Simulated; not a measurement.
Question: Au (fcc (Cu type), space group No. 225) is relaxed with DFT-r²SCAN with PAW potentials. What lattice parameters of the conventional cell result?

Answer: a = 4.124 Å.

Measured, for comparison: a (Å) 4.062 [static lattice; 0 K; as given in Daniel Mejia-Rodriguez, S. B. Trickey, Physical review. B. (2018), arXiv:1807.09216] against 4.124. The calculation is for a static lattice.

Space group Fm-3m (fcc (Cu type)). The cell was relaxed with r²SCAN under the symmetry of its start. Scalar-relativistic: spin–orbit coupling is off unless named, which matters more the heavier the elements.

Potentials: the later of the program's two PAW sets.
